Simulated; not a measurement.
# SiH4 (singlet): one geometry, many settings at distance H1–H2 along a hydrogen transfer = 0.930 Å

Aim: run SiH4 (singlet) at one geometry under a spread of methods and options, and see what each costs and gives.

Computed with an electronic-structure code, Gaussian basis. Level: the settings change from run to run.

8 further runs of the same task are left out: 1 for a mislabelled method, 6 that didn't finish, 1 set aside as unsound or not needed.

## 1. The system

The geometry derives from fragments relaxed apart (PBE0/def2-TZVP) and kept rigid, so it is no stationary point. A hydrogen atom is moved between rigid fragments.

5 atoms, charge 0, spin multiplicity 1.

Atoms are counted from 1 here; the program's logs count them from 0.

Bond lengths: Si3–H4 1.526 Å, Si3–H5 1.526 Å. Angles: H4–Si3–H5 91.2°.

Geometry (Å):

```xyz
5
H4Si
H    -2.7237    0.0549    0.0000
H    -1.7937    0.0549    0.0000
Si    0.1103    0.0549    0.0000
H     0.7224   -0.8194    1.0900
H     0.7224   -0.8194   -1.0900
```

## 2. CCSD(T) on RHF/aug-cc-pVDZ

in.yaml

```yaml
crystal:
  periodic: [false, false, false]
  atoms:
    - {symbol: H, position_ang: [-2.723731, 0.054876, 0.000000]}
    - {symbol: H, position_ang: [-1.793731, 0.054876, 0.000000]}
    - {symbol: Si, position_ang: [0.110269, 0.054876, 0.000000]}
    - {symbol: H, position_ang: [0.722449, -0.819409, 1.090012]}
    - {symbol: H, position_ang: [0.722449, -0.819409, -1.090012]}
basis:
  gaussian: {orbitals: aug-cc-pVDZ}
magnetization: {spin_polarized: false}
correlation: {method: ccsd_t, electrons: all}
scf: {lower_state_search: off}
output: {forces: true}
```

Run with:

```console
$ dft run in.yaml --threads 1 --pin off --events-out ev --progress --plain --max-ram 2393MiB
```

The program printed (excerpt; [...] marks lines left out):

```text
Functional definition: HF
  name "HF"
  cite "Fock, Z. Phys. 61, 126 (1930) doi:10.1007/BF01340294"
  parent pbe
[...]
614 factors; integrals over basis functions are off by at most 7.3e-4 eV
[...]
mean field -7921.52627341 eV, -291.1107211444 hartree, gradient 1.2e-6 eV, S^2 0.000000; 0 other end points of the search recorded, 0 dependent functions left out; unrestricted orbitals would lower it
reference -7921.52627341 eV, -291.1107211444 hartree; 9, 9 occupied and 54, 54 virtual orbitals, 614 factors
second order -3.79136377 eV of doubles, -0.00000000 eV of singles
cycle   1  -4.48904003 eV  change   -7.0e-1 eV  update   7.3e-2
[...]
cycle  13  -4.81636211 eV  change    2.0e-6 eV  update   2.3e-6
perturbative correction -0.12274303 eV, -0.0045107233 hartree
[...]
Total energy: -7926.46537855 eV, -291.2922299107 hartree
Atom 0 at    -2.723731     0.054876     0.000000 Å, force     2.279165    -0.334473    -0.000000 eV/Å
Atom 1 at    -1.793731     0.054876     0.000000 Å, force    -2.998931     0.206304     0.000000 eV/Å
Atom 2 at     0.110269     0.054876     0.000000 Å, force     1.187618     0.366756    -0.000000 eV/Å
Atom 3 at     0.722449    -0.819409     1.090012 Å, force    -0.233926    -0.119293     0.156468 eV/Å
Atom 4 at     0.722449    -0.819409    -1.090012 Å, force    -0.233926    -0.119293    -0.156468 eV/Å
Dipole moment:    -0.063908     0.020124    -0.000000 e Å
Checks for a lower state left out: starts, cluster_reference, orbital_swaps, neighbouring_geometries, increment
```

Wall time 7.5 s (1 thread of Arm Neoverse V2, shared host).

From the report: correlation -4.9391 eV; T1 0.010; largest double amplitude 0.10.

## 3. BCCD on UHF/cc-pVDZ

Edit in.yaml of step 2 so:

```diff
@@ -9,6 +9,5 @@
 basis:
-  gaussian: {orbitals: aug-cc-pVDZ}
-magnetization: {spin_polarized: false}
-correlation: {method: ccsd_t, electrons: all}
-scf: {lower_state_search: off}
+  gaussian: {orbitals: cc-pVDZ, point_charges: [{charge: 0.50, position_ang: [5.422, 0.678, -0.946]}]}
+magnetization: {spin_polarized: true, initial_magnetization: 0}
+correlation: {method: bccd, electrons: valence, diis_vectors: 2}
 output: {forces: true}
```

Launched as before.

The program printed (excerpt; [...] marks lines left out):

```text
Functional definition: HF
  name "HF"
  cite "Fock, Z. Phys. 61, 126 (1930) doi:10.1007/BF01340294"
  parent pbe
[...]
357 factors; integrals over basis functions are off by at most 1.4e-3 eV
[...]
mean field -7921.65482074 eV, -291.1154451716 hartree, gradient 2.1e-6 eV, S^2 0.525605; 3 other end points of the search recorded, 0 dependent functions left out
determinant -7921.65482074 eV, -291.1154451716 hartree, with singles and doubles -7925.80636489 eV, -291.2680116051 hartree
determinant -7920.07180832 eV, -291.0572705384 hartree, with singles and doubles -7924.27016971 eV, -291.2115574735 hartree
5 core orbitals not correlated: weight in the atoms' cores, before any rotation towards them, 1.000 or more for the frozen orbitals, at most 0.000 for the correlated occupied ones
reference -7921.65482074 eV, -291.1154451716 hartree; 4, 4 occupied and 29, 29 virtual orbitals, 357 factors
second order -3.03210159 eV of doubles, -0.00000000 eV of singles
cycle   1  -4.23567481 eV  change   -8.4e-2 eV  update   3.7e-2
[...]
cycle  42  -4.21886570 eV  change   -2.0e-7 eV  update   6.5e-7
[...]
Total energy: -7925.87368644 eV, -291.2704856264 hartree
Atom 0 at    -2.723731     0.054876     0.000000 Å, force     2.516243    -0.321273     0.001258 eV/Å
Atom 1 at    -1.793731     0.054876     0.000000 Å, force    -3.298477     0.164278    -0.002024 eV/Å
Atom 2 at     0.110269     0.054876     0.000000 Å, force     1.207815     0.458345     0.030627 eV/Å
Atom 3 at     0.722449    -0.819409     1.090012 Å, force    -0.231754    -0.141533     0.150004 eV/Å
Atom 4 at     0.722449    -0.819409    -1.090012 Å, force    -0.202102    -0.153698    -0.175151 eV/Å
Dipole moment:    -0.158092    -0.015900     0.013757 e Å
```

Wall time 2.7 s (1 thread of Arm Neoverse V2, shared host).

From the report: ⟨S²⟩ of the determinant 0.526 (pure singlet: 0.00); correlation -4.2189 eV; largest double amplitude 0.13. The determinant is far from a pure spin state, so its energy mixes those of several spin states (harmless only where they are near-degenerate, as at dissociation).

## 4. CASSCF(2,4)/def2-SVP

Edit in.yaml of step 3 so:

```diff
@@ -9,5 +9,4 @@
 basis:
-  gaussian: {orbitals: cc-pVDZ, point_charges: [{charge: 0.50, position_ang: [5.422, 0.678, -0.946]}]}
-magnetization: {spin_polarized: true, initial_magnetization: 0}
-correlation: {method: bccd, electrons: valence, diis_vectors: 2}
+  gaussian: {orbitals: def2-SVP}
+correlation: {active_space: {window: {electrons: 2, orbitals: 4}}}
 output: {forces: true}
```

Launched as before.

The program printed (excerpt; [...] marks lines left out):

```text
Functional definition: HF
  name "HF"
  cite "Fock, Z. Phys. 61, 126 (1930) doi:10.1007/BF01340294"
  parent pbe
[...]
376 factors; integrals over basis functions are off by at most 1.5e-3 eV
[...]
mean field -7918.95335100 eV, -291.0161679899 hartree, gradient 2.6e-6 eV, S^2 0.000000; 0 other end points of the search recorded, 0 dependent functions left out
reference -7918.95335100 eV, -291.0161679899 hartree; 9, 9 occupied and 29, 29 virtual orbitals, 376 factors
state -7919.80633923 eV, -291.0475147290 hartree
[...]
Total energy: -7919.80633923 eV, -291.0475147290 hartree
Atom 0 at    -2.723731     0.054876     0.000000 Å, force     2.690713    -0.339066    -0.000000 eV/Å
Atom 1 at    -1.793731     0.054876     0.000000 Å, force    -3.967282     0.113943     0.000000 eV/Å
Atom 2 at     0.110269     0.054876     0.000000 Å, force     2.120162     0.235618    -0.000000 eV/Å
Atom 3 at     0.722449    -0.819409     1.090012 Å, force    -0.421797    -0.005247     0.023762 eV/Å
Atom 4 at     0.722449    -0.819409    -1.090012 Å, force    -0.421797    -0.005247    -0.023762 eV/Å
Dipole moment:    -0.102766    -0.062717     0.000000 e Å
```

It took 0.63 s on 1 thread of Arm Neoverse V2, shared host.

From the report: 16 determinants; active occupations 1.95, 0.04, 0.01, 0.00.

## 5. CISD/6-31G*

Edit in.yaml of step 4 so:

```diff
@@ -9,4 +9,7 @@
 basis:
-  gaussian: {orbitals: def2-SVP}
-correlation: {active_space: {window: {electrons: 2, orbitals: 4}}}
+  gaussian: {orbitals: "6-31G*"}
+hamiltonian: {pseudopotentials: {relativity: none}}
+correlation: {active_space: {ras: {orbitals: [4, 0, 18], electrons: 8, max_holes: 2, max_particles: 2}, fixed_orbitals: true}}
+accuracy: high
+scf: {lower_state_search: off}
 output: {forces: true}
```

Launched as before.

The program printed (excerpt; [...] marks lines left out):

```text
Functional definition: HF
  name "HF"
  cite "Fock, Z. Phys. 61, 126 (1930) doi:10.1007/BF01340294"
  parent pbe
[...]
529 factors; integrals over basis functions are off by at most 3.6e-9 eV
[...]
mean field -7920.85790399 eV, -291.0861590213 hartree, gradient 2.3e-8 eV, S^2 0.000000; 0 other end points of the search recorded, 0 dependent functions left out
reference -7920.85790399 eV, -291.0861590213 hartree; 9, 9 occupied and 18, 18 virtual orbitals, 529 factors
state -7924.09742192 eV, -291.2052091093 hartree
[...]
Total energy: -7924.09742192 eV, -291.2052091093 hartree
Atom 0 at    -2.723731     0.054876     0.000000 Å, force     2.676596    -0.319377     0.000000 eV/Å
Atom 1 at    -1.793731     0.054876     0.000000 Å, force    -3.604765     0.142233    -0.000000 eV/Å
Atom 2 at     0.110269     0.054876     0.000000 Å, force     1.522140     0.365001    -0.000000 eV/Å
Atom 3 at     0.722449    -0.819409     1.090012 Å, force    -0.296986    -0.093928     0.093496 eV/Å
Atom 4 at     0.722449    -0.819409    -1.090012 Å, force    -0.296986    -0.093928    -0.093496 eV/Å
Dipole moment:    -0.052659    -0.065885     0.000000 e Å
Checks for a lower state left out: starts, cluster_reference, orbital_swaps, neighbouring_geometries, increment
```

Wall time 0.63 s (1 thread of Arm Neoverse V2, shared host).

From the report: 3,727 determinants.

## 6. CCSD on RHF/cc-pVTZ-DK

in.yaml

```yaml
crystal:
  periodic: [false, false, false]
  atoms:
    - {symbol: H, position_ang: [-2.723731, 0.054876, 0.000000]}
    - {symbol: H, position_ang: [-1.793731, 0.054876, 0.000000]}
    - {symbol: Si, position_ang: [0.110269, 0.054876, 0.000000]}
    - {symbol: H, position_ang: [0.722449, -0.819409, 1.090012]}
    - {symbol: H, position_ang: [0.722449, -0.819409, -1.090012]}
basis:
  gaussian: {orbitals: cc-pVTZ-DK}
magnetization: {spin_polarized: false}
correlation: {method: ccsd, electrons: outside_noble_gas}
```

Launched as before.

The program printed (excerpt; [...] marks lines left out):

```text
Functional definition: HF
  name "HF"
  cite "Fock, Z. Phys. 61, 126 (1930) doi:10.1007/BF01340294"
  parent pbe
[...]
503 factors; integrals over basis functions are off by at most 1.2e-3 eV
[...]
mean field -7938.27399760 eV, -291.7261886565 hartree, gradient 3.9e-6 eV, S^2 0.000000; 0 other end points of the search recorded, 0 dependent functions left out; unrestricted orbitals would lower it
5 core orbitals not correlated: weight in the atoms' cores, before any rotation towards them, 1.000 or more for the frozen orbitals, at most 0.000 for the correlated occupied ones
reference -7938.27399760 eV, -291.7261886565 hartree; 4, 4 occupied and 81, 81 virtual orbitals, 503 factors
second order -4.11994777 eV of doubles, -0.00000000 eV of singles
cycle   1  -4.76509833 eV  change   -6.5e-1 eV  update   7.1e-2
[...]
cycle  13  -5.08549683 eV  change    5.1e-6 eV  update   1.9e-6
Total energy: -7943.35949443 eV, -291.9130772180 hartree
Relativity: scalar
```

Wall time 1.2 s (1 thread of Arm Neoverse V2, shared host).

From the report: correlation -5.0855 eV; T1 0.015; largest double amplitude 0.12.

## 7. CISD/def2-TZVP

Edit in.yaml of step 6 so:

```diff
@@ -9,4 +9,3 @@
 basis:
-  gaussian: {orbitals: cc-pVTZ-DK}
-magnetization: {spin_polarized: false}
-correlation: {method: ccsd, electrons: outside_noble_gas}
+  gaussian: {orbitals: def2-TZVP, fitting: {mean_field: def2-universal-jkfit}}
+correlation: {active_space: {ras: {orbitals: [4, 0, 52], electrons: 8, max_holes: 2, max_particles: 2}, fixed_orbitals: true}}
```

The command is unchanged.

The program printed:

```text
Functional definition: HF
  name "HF"
  cite "Fock, Z. Phys. 61, 126 (1930) doi:10.1007/BF01340294"
  parent pbe
  exchange = exact_x
  correlation = 0
200 factors; integrals over basis functions are off by at most 7.1e-1 eV
mean field evaluation 1: about -7921.2017 eV, gradient 9.2e0 eV
mean field evaluation 2: about -7921.7007 eV, gradient 2.6e0 eV
mean field evaluation 4: about -7921.7538 eV, gradient 1.6e-1 eV
mean field -7921.75415593 eV, -291.1190956727 hartree, gradient 4.9e-7 eV, S^2 0.000000; 0 other end points of the search recorded, 0 dependent functions left out
reference -7921.75415593 eV, -291.1190956727 hartree; 9, 9 occupied and 52, 52 virtual orbitals, 200 factors
state -7926.22967332 eV, -291.2835679031 hartree
Total energy: -7926.22967332 eV, -291.2835679031 hartree
```

Wall time 0.84 s (1 thread of Arm Neoverse V2, shared host).

From the report: 30,341 determinants.

## 8. MP2 on RHF/def2-SVPD

Edit in.yaml of step 7 so:

```diff
@@ -9,3 +9,5 @@
 basis:
-  gaussian: {orbitals: def2-TZVP, fitting: {mean_field: def2-universal-jkfit}}
-correlation: {active_space: {ras: {orbitals: [4, 0, 52], electrons: 8, max_holes: 2, max_particles: 2}, fixed_orbitals: true}}
+  gaussian: {orbitals: def2-SVPD}
+magnetization: {spin_polarized: false}
+correlation: {method: mp2, electrons: valence}
+output: {forces: true}
```

Launched as before.

The program printed (excerpt; [...] marks lines left out):

```text
Functional definition: HF
  name "HF"
  cite "Fock, Z. Phys. 61, 126 (1930) doi:10.1007/BF01340294"
  parent pbe
[...]
548 factors; integrals over basis functions are off by at most 1.1e-3 eV
[...]
mean field -7919.01421865 eV, -291.0184048349 hartree, gradient 1.2e-6 eV, S^2 0.000000; 0 other end points of the search recorded, 0 dependent functions left out; unrestricted orbitals would lower it
5 core orbitals not correlated: weight in the atoms' cores, before any rotation towards them, 1.000 or more for the frozen orbitals, at most 0.000 for the correlated occupied ones
reference -7919.01421865 eV, -291.0184048349 hartree; 4, 4 occupied and 47, 47 virtual orbitals, 548 factors
second order -3.54131433 eV of doubles, -0.00000000 eV of singles
[...]
Total energy: -7922.55553298 eV, -291.1485457360 hartree
Atom 0 at    -2.723731     0.054876     0.000000 Å, force     2.722439    -0.366850     0.000000 eV/Å
Atom 1 at    -1.793731     0.054876     0.000000 Å, force    -3.524509     0.234482    -0.000000 eV/Å
Atom 2 at     0.110269     0.054876     0.000000 Å, force     1.447213     0.179997     0.000000 eV/Å
Atom 3 at     0.722449    -0.819409     1.090012 Å, force    -0.322571    -0.023814     0.015135 eV/Å
Atom 4 at     0.722449    -0.819409    -1.090012 Å, force    -0.322571    -0.023814    -0.015135 eV/Å
Dipole moment:    -0.057287     0.006120     0.000000 e Å
```

It took 0.45 s on 1 thread of Arm Neoverse V2, shared host.

## 9. CCSD(T) on UHF/6-31G*

Edit in.yaml of step 8 so:

```diff
@@ -9,5 +9,4 @@
 basis:
-  gaussian: {orbitals: def2-SVPD}
-magnetization: {spin_polarized: false}
-correlation: {method: mp2, electrons: valence}
-output: {forces: true}
+  gaussian: {orbitals: "6-31G*"}
+magnetization: {spin_polarized: true, initial_magnetization: 0}
+correlation: {method: ccsd_t, electrons: all}
```

The command is unchanged.

The program printed (excerpt; [...] marks lines left out):

```text
Functional definition: HF
  name "HF"
  cite "Fock, Z. Phys. 61, 126 (1930) doi:10.1007/BF01340294"
  parent pbe
[...]
293 factors; integrals over basis functions are off by at most 7.0e-4 eV
[...]
mean field -7921.01962053 eV, -291.0921019946 hartree, gradient 4.7e-6 eV, S^2 0.510137; 3 other end points of the search recorded, 0 dependent functions left out
determinant -7921.01962053 eV, -291.0921019946 hartree, with singles and doubles -7924.49145875 eV, -291.2196896959 hartree
determinant -7919.34022111 eV, -291.0303852041 hartree, with singles and doubles -7922.92618221 eV, -291.1621668440 hartree
determinant -7920.85789806 eV, -291.0861588035 hartree, with singles and doubles -7924.56175339 eV, -291.2222729761 hartree
reference -7921.01962053 eV, -291.0921019946 hartree; 9, 9 occupied and 18, 18 virtual orbitals, 293 factors
second order -2.46928451 eV of doubles, -0.00000000 eV of singles
cycle   1  -3.47075085 eV  change    1.1e-3 eV  update   8.6e-3
[...]
cycle  12  -3.50442767 eV  change    1.7e-6 eV  update   4.7e-6
perturbative correction -0.09645050 eV, -0.0035444903 hartree
Total energy: -7924.62049870 eV, -291.2244318265 hartree
```

Wall time 1.2 s (1 thread of Arm Neoverse V2, shared host).

From the report: ⟨S²⟩ of the determinant 0.510 (pure singlet: 0.00); correlation -3.6009 eV; T1 0.063; largest double amplitude 0.14. The determinant is far from a pure spin state, so its energy mixes those of several spin states (harmless only where they are near-degenerate, as at dissociation).

## 10. All runs side by side

```
                                      level         correlated  functions  energy (eV)    time
                 CCSD(T) on RHF/aug-cc-pVDZ                all         63   -7926.4654   7.5 s
BCCD on UHF/cc-pVDZ (beside a point charge)            valence         38   -7925.8737   2.7 s
                       CASSCF(2,4)/def2-SVP                            38   -7919.8063  0.63 s
                                CISD/6-31G*            valence         27   -7924.0974  0.63 s
                     CCSD on RHF/cc-pVTZ-DK  outside noble gas         90   -7943.3595   1.2 s
                             CISD/def2-TZVP  outside noble gas         61   -7926.2297  0.84 s
                       MP2 on RHF/def2-SVPD            valence         56   -7922.5555  0.45 s
                      CCSD(T) on UHF/6-31G*                all         27   -7924.6205   1.2 s
```

## 11. Outcome

| quantity | value |
| --- | --- |
| runs | 8 |
| quickest | MP2 on RHF/def2-SVPD, 0.45 s |
| slowest | CCSD(T) on RHF/aug-cc-pVDZ, 7.5 s |

**Reading.** Total energies in different bases, with other cores or another treatment of relativity can't be set against each other. CCSD(T) on RHF/aug-cc-pVDZ took 17 times as long as MP2 on RHF/def2-SVPD; the jobs differ in more than the method.
